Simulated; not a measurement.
**One shape, several levels: SO2 (SMILES O=S=O)**

We compute a comparison of 6 runs (UB3LYP/STO-3G, UPBE/STO-3G, r2SCAN/STO-3G, r2SCAN0/STO-3G, CCSD/STO-3G, FCI/STO-3G) of SO2. 

The calculation is run with an electronic-structure code.

47 further runs of the same task are left out: 20 that didn't finish, 27 set aside as unsound or not needed.

**Experimental background.**

In its ground state SO$_2$ is a bent molecule with two equivalent, short S–O bonds of multiple-bond character, whose motions are a symmetric stretch $\nu_1$, a bend $\nu_2$ and an antisymmetric stretch $\nu_3$.

For the ground state, FTIR absorption of 1000 µL/L SO$_2$ in SF$_6$ at about atmospheric pressure has its characteristic peak at $1360$ cm$^{-1}$ [2]. The source calls this the symmetrical stretch [2], but the position is that of $\nu_3$; $\nu_1$ lies well below it. The monomer in its stable site in solid argon at 10 K has $\nu_3$ at $1355.0$ cm$^{-1}$ [3], and the small difference may come from the matrix.

Most of the values here are for the excited $\tilde{C}\,^1B_2$ state. Its 0–0 origin, from rotationally resolved UV spectra of earlier work, is $42573.450 \pm 0.004$ cm$^{-1}$ (uncertainties for this state are $2\sigma$) [1]. This origin includes the change in zero-point energy, which puts it roughly 700 cm$^{-1}$ below the difference between the potential minima. The same earlier work gives $\nu_2 = 377.483 \pm 0.004$ cm$^{-1}$, and a Coriolis-deperturbed fit based on earlier data gives $\nu_1 = 960.047 \pm 0.019$ cm$^{-1}$ [1].

IR-UV double resonance fluorescence in a supersonic jet places the $\nu_3$ fundamental at $212.576 \pm 0.006$ cm$^{-1}$ and the deperturbed levels $(0,0,3)$ and $(0,0,5)$ at $890.943 \pm 0.011$ and $1595.795 \pm 0.013$ cm$^{-1}$ [1]. The step from one to three quanta is thus 678 cm$^{-1}$, more than three times the fundamental, so no harmonic ladder describes this mode. Combination levels include $(0,1,1)$ at $582.196 \pm 0.010$ cm$^{-1}$, also deperturbed, and $(1,0,1)$ at $1261.311 \pm 0.007$ cm$^{-1}$ [1].

The effective rotational constants of the $\tilde{C}$ zero-point level, again from earlier work, are $A = 1.15050 \pm 0.00009$, $B = 0.34751 \pm 0.00005$ and $C = 0.26537 \pm 0.00004$ cm$^{-1}$ [1]. With one quantum of $\nu_3$ they become $1.1474 \pm 0.0016$, $0.3444 \pm 0.0005$ and $0.2614 \pm 0.0004$ cm$^{-1}$ [1].

In the absorption band between 190 and 220 nm, trace SO$_2$ in SF$_6$ has a peak at $205.79$ nm, located from the common zero of first-derivative spectra taken with an excimer lamp [4]. It is a single vibronic feature and not a vertical excitation energy.

Double ionisation of an effusive jet by $40.81$ eV photons, followed by electron and ion coincidences, yields O$_2^+$ + S$^+$ with an onset at about $35.3$ eV and peak intensity at about $36.2$ eV [5]. The channel arises from dication states in the region of $^3B_1$, $^1B_1$ and $^1B_2$, and its onset is well above the thermodynamic threshold for ground-state products [5].

Sources

[1] "Observation of b$_2$ symmetry vibrational levels of the SO$_2$ $\tilde{\mbox{C}}$ $^1$B$_2$ state: Vibrational level staggering, Coriolis interactions, and rotation-vibration constants" (2016, arXiv:1604.06817)
[2] "Electrochemical and Infrared Absorption Spectroscopy Detection of SF6 Decomposition Products" (2017, doi:10.3390/s17112627)
[3] "Structure and IR Spectroscopic Properties of HNCO Complexes with SO2 Isolated in Solid Argon" (2021, doi:10.3390/molecules26216441)
[4] "Application of Excimer Lamp in Quantitative Detection of SF6 Decomposition Component SO2" (2021, doi:10.3390/s21248165)
[5] "Abiotic molecular oxygen production -- ionic pathway from sulphur dioxide" (2021, arXiv:2108.12672)

This is context; the session makes no direct comparison.

## 1. Starting point

SO2: 3 atoms, total charge 0, spin state singlet. SMILES: `O=S=O`. The O3–S2 distance was set to 1.793 Å, away from the relaxed value.

Bond lengths: O1–S2 1.434 Å, S2–O3 1.793 Å. Angles: O1–S2–O3 116.4°.

## 2. The energy at UB3LYP/STO-3G (run 1)

Contents of input.yaml:

```yaml
crystal:
  periodic: [false, false, false]
  atoms:
    - {symbol: O, position_ang: [-1.072809, 0.972806, -0.476769]}
    - {symbol: S, position_ang: [0.177471, 0.714566, 0.176371]}
    - {symbol: O, position_ang: [0.690220, -1.001060, 0.264960]}
basis:
  gaussian:
    orbitals: STO-3G
total_charge: 0
magnetization:
  spin_polarized: true
  initial_magnetization: 0
hamiltonian:
  xc: {name: B3LYP}
accuracy: high
```

Started as:

```sh
$ dft run input.yaml --threads 1 --pin off --max-ram 2610MiB --events-out events.jsonl --progress --plain --runs-dir runs
```

Output:

```text
Warning: RAYON_NUM_THREADS=1 ignored (pool sized by the plan → 1); use --threads N
Functional definition: B3LYP
  name "B3LYP"
  parameter a0 = 0.2
  parameter ax = 0.72
  parameter ac = 0.81
  exchange = (1 - a0 - ax)*slater_x + ax*b88_x + a0*exact_x
  correlation = (1 - ac)*vwn_rpa_c + ac*lyp_c
335 factors; integrals over basis functions are off by at most 2.1e-8 eV
mean field evaluation 1: about -14735.3894 eV, gradient 3.7e1 eV
mean field evaluation 2: about -14581.5663 eV, gradient 1.2e2 eV
mean field evaluation 4: about -14742.3731 eV, gradient 3.0e1 eV
mean field evaluation 8: about -14743.5588 eV, gradient 2.4e1 eV
mean field evaluation 16: about -14746.9551 eV, gradient 8.2e-7 eV
mean field evaluation 32: about -14747.5037 eV, gradient 9.8e-4 eV
mean field evaluation 64: about -14747.5037 eV, gradient 5.0e-8 eV
mean field -14747.50371219 eV, -541.9607652059 hartree, gradient 1.5e-8 eV, S^2 0.750302; 5 other end points of the search recorded, 0 dependent functions left out
reference -14747.50373044 eV, -541.9607658765 hartree; 16, 16 occupied and 3, 3 virtual orbitals, 335 factors
Total energy: -14747.50373044 eV, -541.9607658765 hartree
```

Wall time 4.8 s (1 thread of AMD EPYC 7R43 (Zen 3), shared host); peak memory 0.13 GiB.

## 3. A single-point energy at UPBE/STO-3G (run 2)

Contents of job.yaml:

```yaml
crystal:
  periodic: [false, false, false]
  atoms:
    - {symbol: O, position_ang: [-1.072809, 0.972806, -0.476769]}
    - {symbol: S, position_ang: [0.177471, 0.714566, 0.176371]}
    - {symbol: O, position_ang: [0.690220, -1.001060, 0.264960]}
basis:
  gaussian: {orbitals: STO-3G}
magnetization: {spin_polarized: true}
hamiltonian: {xc: {name: PBE}}
accuracy: high
```

Started as:

```sh
$ dft run job.yaml --threads 1 --pin off --max-ram 2610MiB --events-out events.jsonl --progress --plain --runs-dir runs
```

Output (excerpt; [...] marks lines left out):

```text
Warning: RAYON_NUM_THREADS=1 ignored (pool sized by the plan → 1); use --threads N
Functional definition: PBE
  name "PBE"
[...]
335 factors; integrals over basis functions are off by at most 2.1e-8 eV
[...]
mean field -14739.21221860 eV, -541.6560584368 hartree, gradient 2.1e-8 eV, S^2 0.310844; 11 other end points of the search recorded, 0 dependent functions left out
reference -14739.21221954 eV, -541.6560584711 hartree; 16, 16 occupied and 3, 3 virtual orbitals, 335 factors
Total energy: -14739.21221954 eV, -541.6560584711 hartree
```

Wall time 6.3 s (1 thread of AMD EPYC 7R43 (Zen 3), shared host); peak memory 0.13 GiB.

## 4. A single-point energy at r2SCAN/STO-3G (run 3)

Contents of in.yaml:

```yaml
crystal:
  periodic: [false, false, false]
  atoms:
    - {symbol: O, position_ang: [-1.072809, 0.972806, -0.476769]}
    - {symbol: S, position_ang: [0.177471, 0.714566, 0.176371]}
    - {symbol: O, position_ang: [0.690220, -1.001060, 0.264960]}
basis:
  gaussian:
    orbitals: STO-3G
hamiltonian:
  xc: r2scan
accuracy: high
```

Started as:

```sh
$ dft run in.yaml --threads 1 --pin off --max-ram 2610MiB --events-out events.jsonl --progress --plain --runs-dir runs
```

Output:

```text
Warning: RAYON_NUM_THREADS=1 ignored (pool sized by the plan → 1); use --threads N
Functional definition: r2SCAN
  name "r2SCAN"
  parameter k0 = 0.174
  parameter k1 = 0.065
  parameter a1 = 4.9479
  exchange = r2scan_x(k0 = k0, k1 = k1, a1 = a1)
  correlation = r2scan_c
335 factors; integrals over basis functions are off by at most 2.1e-8 eV
mean field evaluation 1: about -14734.6046 eV, gradient 5.2e1 eV
mean field evaluation 2: about -14561.5039 eV, gradient 1.4e2 eV
mean field evaluation 4: about -14732.0564 eV, gradient 7.2e1 eV
mean field evaluation 8: about -14746.2141 eV, gradient 1.4e-1 eV
mean field evaluation 16: about -14729.5716 eV, gradient 4.7e1 eV
mean field -14746.21415162 eV, -541.9133747289 hartree, gradient 3.1e-8 eV, S^2 0.000000; 0 other end points of the search recorded, 0 dependent functions left out
reference -14746.21415177 eV, -541.9133747346 hartree; 16, 16 occupied and 3, 3 virtual orbitals, 335 factors
Total energy: -14746.21415177 eV, -541.9133747346 hartree
```

Wall time 2.2 s (1 thread of AMD EPYC 7R43 (Zen 3), shared host); peak memory 0.14 GiB.

Runs 4 to 5 aren't shown in full; the table further down has their settings and results.

## 5. The energy at FCI/STO-3G (run 6)

Changes to job.yaml since step 3:

```diff
@@ -7,5 +7,7 @@
 basis:
-  gaussian: {orbitals: STO-3G}
-magnetization: {spin_polarized: true}
-hamiltonian: {xc: {name: PBE}}
+  gaussian:
+    orbitals: STO-3G
+correlation:
+  method: fci
+  frozen_orbitals: {O: 1, S: 5}
 accuracy: high
```

Started as:

```sh
$ dft run job.yaml --threads 1 --pin off --max-ram 2610MiB --events-out events.jsonl --progress --plain --runs-dir runs
```

Output (excerpt; [...] marks lines left out):

```text
Warning: RAYON_NUM_THREADS=1 ignored (pool sized by the plan → 1); use --threads N
Functional definition: HF
  name "HF"
[...]
335 factors; integrals over basis functions are off by at most 2.1e-8 eV
[...]
mean field -14710.54649876 eV, -540.6026126629 hartree, gradient 2.4e-8 eV, S^2 0.000000; 9 other end points of the search recorded, 0 dependent functions left out; unrestricted orbitals would lower it
determinant -14710.54649876 eV, -540.6026126629 hartree, with singles and doubles -14716.45774392 eV, -540.8198469157 hartree
determinant -14708.10729772 eV, -540.5129736779 hartree, with singles and doubles -14712.31756873 eV, -540.6676982839 hartree
unrestricted determinant -14714.17267783 eV, -540.7358722858 hartree, S^2 1.1821
7 core orbitals not correlated: weight in the atoms' cores, before any rotation towards them, 1.000 or more for the frozen orbitals, at most 0.000 for the correlated occupied ones
reference -14710.54649876 eV, -540.6026126629 hartree; 9, 9 occupied and 3, 3 virtual orbitals, 335 factors
state -14717.55123845 eV, -540.8600320986 hartree
Total energy: -14717.55123845 eV, -540.8600320986 hartree
```

Run time: 0.95 s. Hardware: 1 thread of AMD EPYC 7R43 (Zen 3), shared host.

## 6. The series

```
run           level  frozen core orbitals  energy (Eh)  wall time
  1   UB3LYP/STO-3G                     –  -541.960766      4.8 s
  2     UPBE/STO-3G                     –  -541.656058      6.3 s
  3   r2SCAN/STO-3G                     –  -541.913375      2.2 s
  4  r2SCAN0/STO-3G                     –  -541.866414      1.9 s
  5     CCSD/STO-3G                     7  -540.822294     0.56 s
  6      FCI/STO-3G                     7  -540.860032     0.95 s
```

## 7. What came out

| quantity | value |
| --- | --- |
| run 6: total energy | -540.86003 Eh |
| run 6: correlation energy (7 core orbitals frozen) | -257.4 mEh |

**Reading.** Against full CI in this basis: CCSD +37.7 mEh. Totals of different functionals can't be ranked against each other. In run 5 the T1 diagnostic is large, so a single reference may not serve. In run 5 the log says that unrestricted orbitals would lower the reference, so the values rest on an unstable closed-shell determinant (other closed-shell runs at this shape may share the fault). In runs 1, 2, 3, 4, 5, 6 the basis is minimal, so the values are rough. Spin contamination of the reference: run 1 ⟨S²⟩ = 0.75, run 2 ⟨S²⟩ = 0.31. Where it is this large, the reference is a mixture of spin states, and values that rest on it are in doubt. All runs together took 17 s, the longest 6.3 s.
